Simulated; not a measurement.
Here is the system:

InSb (zinc blende, F-43m), a = b = c = 6.4498 Å, α = β = γ = 90.00°; the cell used has 2 atoms.

This is the LDA-relaxed structure.

Q: All from LDA in a plane-wave PAW code, unless another level is named. Estimate the electronic character.

A: no gap, with almost no states at the Fermi level (zero-gap or semimetallic).

Q: And the formation energy from the elements (no fitted shifts)?

A: -0.087 eV/atom.

Symmetry was held in the LDA relaxation; phonons on a q-mesh show no instability. The measured gap is 0.26 eV (E0, Γ; static lattice; as given in arXiv:2302.06325), which this level misses. The references are the lowest solids computed at this level, not always the standard phases. Scalar-relativistic: spin–orbit coupling is off unless named, which matters more the heavier the elements.

Potentials: the later of the program's two PAW sets.
